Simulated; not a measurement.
# AlH₃+ (doublet): from Hartree-Fock to the top rungs at angle H2–Al1–H3 = 180.0°, aug-cc-pVDZ, part 2 of 2

Gaussian basis; aug-cc-pVDZ, core rule «outside noble gas», up to 5 orbitals frozen. Earlier steps stand in the parts before.

### Step 10. CASSCF and NEVPT2, 3 electrons in 3 orbitals

The input, in.yaml:

```yaml
crystal:
  periodic: [false, false, false]
  atoms:
    - {symbol: Al, position_ang: [0.000000, 0.068500, 0.000000]}
    - {symbol: H, position_ang: [0.000000, 0.068497, -1.560382]}
    - {symbol: H, position_ang: [0.000000, 0.068503, 1.560381]}
    - {symbol: H, position_ang: [0.000000, -1.970672, 0.000004]}
basis:
  gaussian: {orbitals: aug-cc-pVDZ}
total_charge: 1
magnetization: {spin_polarized: false, initial_magnetization: 1}
correlation: {method: sc_nevpt2, electrons: outside_noble_gas, active_space: {window: {electrons: 3, orbitals: 3}}}
```

On the command line:

```sh
> dft run in.yaml --threads 1 --pin off --events-out ev --progress --plain --max-ram 2393MiB
```

What it wrote:

```text
Functional definition: HF
  name "HF"
  cite "Fock, Z. Phys. 61, 126 (1930) doi:10.1007/BF01340294"
  parent pbe
  exchange = exact_x
  correlation = 0
522 factors; integrals over basis functions are off by at most 6.7e-4 eV
mean field evaluation 1: about -6619.0386 eV, gradient 8.3e0 eV
mean field evaluation 2: about -6619.0380 eV, gradient 8.3e0 eV
mean field evaluation 4: about -6619.9894 eV, gradient 5.9e-1 eV
mean field evaluation 8: about -6619.9917 eV, gradient 2.4e-4 eV
mean field -6619.99169533 eV, -243.2802076119 hartree, gradient 4.9e-7 eV, S^2 0.750000; 0 other end points of the search recorded, 0 dependent functions left out
reference -6619.99169533 eV, -243.2802076119 hartree; 8, 7 occupied and 46, 47 virtual orbitals, 522 factors
state -6620.42733770 eV, -243.2962171738 hartree
state -6620.42733770 eV, -243.2962171738 hartree; corrected -6621.51839340 eV, -243.3363127311 hartree
Total energy: -6621.51839340 eV, -243.3363127311 hartree
```

It took 2.1 s on 1 thread of Arm Neoverse N1, shared host.

From the report: 9 determinants; active occupations 1.97, 1.00, 0.03.

### Step 11. CASSCF and MRCISD+Q, 5 electrons in 7 orbitals

in.yaml, as its differences from that of step 10:

```diff
@@ -11,2 +11,2 @@
 magnetization: {spin_polarized: false, initial_magnetization: 1}
-correlation: {method: sc_nevpt2, electrons: outside_noble_gas, active_space: {window: {electrons: 3, orbitals: 3}}}
+correlation: {method: fic_mrcisd_q, electrons: outside_noble_gas, active_space: {window: {electrons: 5, orbitals: 7}, shells: [{species: Al, l: s, shell: 3}, {species: Al, l: p, shell: 3}, {species: H, l: s, shell: 1}]}}
```

The command is unchanged.

What it wrote (excerpt; [...] marks lines left out):

```text
Functional definition: HF
  name "HF"
  cite "Fock, Z. Phys. 61, 126 (1930) doi:10.1007/BF01340294"
  parent pbe
[...]
916 factors; integrals over basis functions are off by at most 2.6e-7 eV
[...]
mean field -6619.99171641 eV, -243.2802083864 hartree, gradient 4.9e-7 eV, S^2 0.750000; 0 other end points of the search recorded, 0 dependent functions left out
reference -6619.99171641 eV, -243.2802083864 hartree; 8, 7 occupied and 46, 47 virtual orbitals, 916 factors
state -6621.04820004 eV, -243.3190334438 hartree
contracted CI cycle   1: correlation 0.00000000 eV, 0.0000000000 hartree, residual 7.36e0 eV
contracted CI cycle   2: correlation -0.94732539 eV, -0.0348135659 hartree, residual 1.69e0 eV
contracted CI cycle   3: correlation -0.99516183 eV, -0.0365715228 hartree, residual 4.50e-1 eV
contracted CI cycle   4: correlation -0.99780509 eV, -0.0366686608 hartree, residual 1.09e-1 eV
contracted CI cycle   5: correlation -0.99796399 eV, -0.0366745003 hartree, residual 2.56e-2 eV
contracted CI cycle   6: correlation -0.99797352 eV, -0.0366748505 hartree, residual 6.21e-3 eV
contracted CI cycle   7: correlation -0.99797404 eV, -0.0366748693 hartree, residual 1.50e-3 eV
contracted CI cycle   8: correlation -0.99797407 eV, -0.0366748705 hartree, residual 3.39e-4 eV
state -6621.04820004 eV, -243.3190334438 hartree; corrected -6622.06975141 eV, -243.3565747641 hartree
Total energy: -6622.06975141 eV, -243.3565747641 hartree
Checks for a lower state left out: starts, orbital_swaps
```

It took 3.5 s on 1 thread of Arm Neoverse N1, shared host.

From the report: 196 determinants; active occupations 1.97, 1.96, 1.00, 0.04, 0.02, 0.01, 0.01.

### Step 12. CASSCF and NEVPT2, 5 electrons in 7 orbitals

The input, in.yaml:

```yaml
crystal:
  periodic: [false, false, false]
  atoms:
    - {symbol: Al, position_ang: [0.000000, 0.068500, 0.000000]}
    - {symbol: H, position_ang: [0.000000, 0.068497, -1.560382]}
    - {symbol: H, position_ang: [0.000000, 0.068503, 1.560381]}
    - {symbol: H, position_ang: [0.000000, -1.970672, 0.000004]}
basis:
  gaussian: {orbitals: aug-cc-pVDZ}
total_charge: 1
magnetization: {spin_polarized: false, initial_magnetization: 1}
correlation: {method: sc_nevpt2, electrons: outside_noble_gas, active_space: {window: {electrons: 5, orbitals: 7}, shells: [{species: Al, l: s, shell: 3}, {species: Al, l: p, shell: 3}, {species: H, l: s, shell: 1}]}}
```

The command is unchanged.

What it wrote:

```text
Functional definition: HF
  name "HF"
  cite "Fock, Z. Phys. 61, 126 (1930) doi:10.1007/BF01340294"
  parent pbe
  exchange = exact_x
  correlation = 0
916 factors; integrals over basis functions are off by at most 2.6e-7 eV
mean field evaluation 1: about -6619.0386 eV, gradient 8.3e0 eV
mean field evaluation 2: about -6619.0380 eV, gradient 8.3e0 eV
mean field evaluation 4: about -6619.9895 eV, gradient 5.9e-1 eV
mean field evaluation 8: about -6619.9917 eV, gradient 2.4e-4 eV
mean field -6619.99171641 eV, -243.2802083864 hartree, gradient 4.9e-7 eV, S^2 0.750000; 0 other end points of the search recorded, 0 dependent functions left out
reference -6619.99171641 eV, -243.2802083864 hartree; 8, 7 occupied and 46, 47 virtual orbitals, 916 factors
state -6621.04820004 eV, -243.3190334438 hartree
state -6621.04820004 eV, -243.3190334438 hartree; corrected -6621.77469663 eV, -243.3457317011 hartree
Total energy: -6621.77469663 eV, -243.3457317011 hartree
Checks for a lower state left out: starts, orbital_swaps
```

Wall time 2.1 s (1 thread of Arm Neoverse N1, shared host).

From the report: 196 determinants; active occupations 1.97, 1.96, 1.00, 0.04, 0.02, 0.01, 0.01.

### Step 13. Full CI

in.yaml, as its differences from that of step 12:

```diff
@@ -11,2 +11,2 @@
 magnetization: {spin_polarized: false, initial_magnetization: 1}
-correlation: {method: sc_nevpt2, electrons: outside_noble_gas, active_space: {window: {electrons: 5, orbitals: 7}, shells: [{species: Al, l: s, shell: 3}, {species: Al, l: p, shell: 3}, {species: H, l: s, shell: 1}]}}
+correlation: {method: fci, electrons: outside_noble_gas}
```

Launched as before.

What it wrote:

```text
Functional definition: HF
  name "HF"
  cite "Fock, Z. Phys. 61, 126 (1930) doi:10.1007/BF01340294"
  parent pbe
  exchange = exact_x
  correlation = 0
916 factors; integrals over basis functions are off by at most 2.6e-7 eV
mean field evaluation 1: about -6619.0386 eV, gradient 8.3e0 eV
mean field evaluation 2: about -6619.0380 eV, gradient 8.3e0 eV
mean field evaluation 4: about -6619.9895 eV, gradient 5.9e-1 eV
mean field evaluation 8: about -6619.9917 eV, gradient 2.4e-4 eV
mean field -6619.99171641 eV, -243.2802083864 hartree, gradient 4.9e-7 eV, S^2 0.750000; 0 other end points of the search recorded, 0 dependent functions left out
mean field evaluation 16: about -6620.0088 eV, gradient 1.9e-1 eV
5 core orbitals not correlated: weight in the atoms' cores, before any rotation towards them, 1.000 or more for the frozen orbitals, at most 0.000 for the correlated occupied ones
reference -6619.99171641 eV, -243.2802083864 hartree; 3, 2 occupied and 46, 47 virtual orbitals, 916 factors
state -6622.06743655 eV, -243.3564896947 hartree
Total energy: -6622.06743655 eV, -243.3564896947 hartree
```

Run time: 94 s. Hardware: 1 thread of Arm Neoverse N1, shared host; peak memory 0.68 GiB.

From the report: 5,506,096 determinants, symmetry A1.

### Step 14. Natural occupations

Natural occupations of the FCI state about the gap (report; correlated orbitals 1 to 10): 1.952, 1.938, 0.999, 0.039, 0.014, 0.012, 0.012, 0.009, 0.008, 0.005. The count of effectively unpaired electrons, Σ n²(2 − n)², is 1.03; a single determinant of this spin has 1.

### Step 15. Misses and costs

The yardstick is full CI for this spin, exact in this basis with these frozen cores. Rows without a time come out of other runs: HF, MP2 and CCSD of CCSD(T), CCSDT of CCSDT(Q), CASSCF and MRCISD of the multireference runs. The times of RCCSD(T), UCCSD(T) include forces.

Differences are taken before rounding.

```tsv
method	energy from the lowest RHF (kcal/mol)	from FCI (kcal/mol)	time
RHF	0.00	+47.87	
UHF	-0.42	+47.45	
RMP2	-34.82	+13.04	
UMP2	-34.96	+12.91	
CISD	-46.03	+1.84	1.8 s
RCCSD	-47.03	+0.84	
UCCSD	-47.04	+0.83	
RCCSD(T)	-47.59	+0.27	5.5 s
UCCSD(T)	-47.60	+0.27	5 s
BCCD(T)	-47.61	+0.26	2.5 s
RCCSDT	-47.84	+0.02	
UCCSDT	-47.84	+0.02	
RCCSDT(Q)	-47.86	+0.01	27 s
UCCSDT(Q)	-47.86	+0.01	26 s
CASSCF pair	-10.05	+37.82	
NEVPT2 pair	-35.21	+12.66	2.1 s
MRCISD pair	-46.59	+1.28	
MRCISD+Q pair	-48.23	-0.36	2.5 s
CASSCF valence	-24.36	+23.50	
NEVPT2 valence	-41.12	+6.75	2.1 s
MRCISD valence	-47.38	+0.49	
MRCISD+Q valence	-47.92	-0.05	3.5 s
FCI	-47.87	0	94 s
```

Among the levels timed on like hardware and quicker than the yardstick, those that no quicker one beats, quickest first: CISD (1.8 s, +1.84 kcal/mol); MRCISD+Q pair (2.5 s, -0.36 kcal/mol); BCCD(T) (2.5 s, +0.26 kcal/mol); MRCISD+Q valence (3.5 s, -0.05 kcal/mol); UCCSDT(Q) (26 s, +0.01 kcal/mol).

### Step 16. Summary of results

This closing draws on all 2 parts.

```
                         quantity                                                                                                                             value
         FCI below the RHF energy                                                                                                                        -2.0757 eV
                    RMP2 from FCI                                                                                                                   +13.04 kcal/mol
                    UMP2 from FCI                                                                                                                   +12.91 kcal/mol
                   RCCSD from FCI                                                                                                                    +0.84 kcal/mol
                RCCSD(T) from FCI                                                                                                                    +0.27 kcal/mol
                UCCSD(T) from FCI                                                                                                                    +0.27 kcal/mol
               RCCSDT(Q) from FCI                                                                                                                    +0.01 kcal/mol
               UCCSDT(Q) from FCI                                                                                                                    +0.01 kcal/mol
             NEVPT2 pair from FCI                                                                                                                   +12.66 kcal/mol
           MRCISD+Q pair from FCI                                                                                                                    -0.36 kcal/mol
          NEVPT2 valence from FCI                                                                                                                    +6.75 kcal/mol
levels within 1 kcal/mol (43 meV)  RCCSD, UCCSD, RCCSD(T), UCCSD(T), BCCD(T), RCCSDT, UCCSDT, RCCSDT(Q), UCCSDT(Q), MRCISD+Q pair, MRCISD valence, MRCISD+Q valence
                    T1 diagnostic                                                                                                                             0.021
   effectively unpaired electrons                                                                                                                              1.03
```

**Reading.** RCCSD(T) misses by +0.27 kcal/mol, 0.6 % of the correlation energy. MRCISD+Q pair, MRCISD+Q valence fall below full CI: the +Q correction isn't variational, and the cores differ from full CI's. One determinant dominates. Of the multireference levels listed MRCISD+Q valence comes nearest in total energy (-0.05 kcal/mol), which doesn't show that its space is the better one. These misses are within one basis, not against nature; the frozen cores of restricted and unrestricted runs differ, which can shift their rows.

For cost: UCCSDT(Q) gets within 0.01 kcal/mol in 26 s, where FCI took 94 s; the quickest level in the cost chart, CISD, takes 1.8 s and misses by 1.84 kcal/mol.
